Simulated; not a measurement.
# Computed properties of SiC

SiC:
```yaml
crystal:
  lattice:
    - [3.07776, 0.00000, 0.00000]
    - [-1.53888, 2.66541, 0.00000]
    - [0.00000, 0.00000, 10.07751]
  atoms:
    - { symbol: Si, position: [0.66667, 0.33333, 0.93784] }
    - { symbol: Si, position: [0.33333, 0.66667, 0.43784] }
    - { symbol: Si, position: [0.00000, 0.00000, 0.68789] }
    - { symbol: Si, position: [0.00000, 0.00000, 0.18789] }
    - { symbol: C, position: [0.66667, 0.33333, 0.74980] }
    - { symbol: C, position: [0.33333, 0.66667, 0.24980] }
    - { symbol: C, position: [0.00000, 0.00000, 0.50046] }
    - { symbol: C, position: [0.00000, 0.00000, 0.00046] }
```

Space group P6_3mc (No. 186), 4H polytype; conventional cell a = b = 3.0778 Å, c = 10.0775 Å, α = β = 90.00°, γ = 120.00°.

Method: plane-wave PAW r²SCAN. Geometry: relaxed at this level of theory. Other levels are named where they apply.

**Cell and energy**

- Volume per atom: 10.33 Å³
- Density: 3.22 g/cm³
- Formation energy from the elements (no fitted shifts): -29 kJ/mol-atom

**Electronic structure**

Band gap: 2.60 eV (indirect)
Valence-band maximum: at Γ
Conduction-band minimum: at M (3 equivalent valleys)
Smallest direct gap on the standard path: 3.78 eV
Electron effective mass: 0.28, 0.31, 0.54 mₑ (principal values)
Hole effective mass, band 1 of 2 at the edge: 3.3 along x, 1.6 along z (mₑ)
Hole effective mass, band 2 of 2 at the edge: 0.30 along x, 1.6 along z (mₑ)
HSE06 gap on the r²SCAN cell: 3.14 eV

**Mechanics**

- Bulk modulus (Birch–Murnaghan fit) = 228 GPa
- Pressure derivative B′ = 3.9
- Elastic constants (relaxed ions, GPa) = C11 = 526, C12 = 110, C13 = 51.2, C33 = 575, C44 = 172
- Mechanical stability = stable (all eigenvalues of C positive)
- Hill bulk and shear moduli = 228 and 202 GPa
- Young's modulus = 468 GPa
- Poisson's ratio = 0.16
- Debye temperature from the elastic constants = 1190 K
- Piezoelectric stress constants (proper, relaxed ions, C/m²) = e31 = e32 = 0.04, e33 = -0.11

**Dielectric response**

- Electronic dielectric constant ε∞ (DFPT): 6.54 (xx = yy), 6.79 (zz)
- Static dielectric constant ε0 (ions relaxed, cell fixed): 9.75 (xx = yy), 10.4 (zz)
- Born charges (a third of the trace): Si +2.68 to +2.78, C -2.73 e
- Largest static χ(2) component: 18 pm/V

**Phonons**

Highest zone-centre frequency (without LO–TO term): 929 cm⁻¹
Zone-centre stability: no imaginary mode at Γ
Dynamical stability on the path: stable (no imaginary branch)
Zero-point energy: 112.0 meV/atom
Vibrational entropy at 300 K: 8.2 J/(K·mol of atoms)

**Charges**

- Bader charges = Si +2.87 to +2.88, C -2.88 to -2.87 e

Measured values beside these (the calculation is for a static lattice, so differences also hold thermal and zero-point effects unless the basis says static lattice):

| quantity | measured | r²SCAN | basis and source |
|---|---|---|---|
| gap (eV) | 3.26 | 2.60; HSE06 3.14 | temperature not stated; as given in Daiki Deguchi, Kazunori Sato, Hiori Kino et al., Japanese Journal of Applied Physics (2016), arXiv:1512.06930 |

The r²SCAN relaxation kept the symmetry of its start. Signs of piezoelectric constants follow the polarity of the cell as given. The references are the lowest solids computed at this level, not always the standard phases.

Potentials: the earlier of the program's two PAW sets. The files were generated under PBE; for other functionals the program regenerates the frozen cores, and for LDA and PBEsol the local potential too.
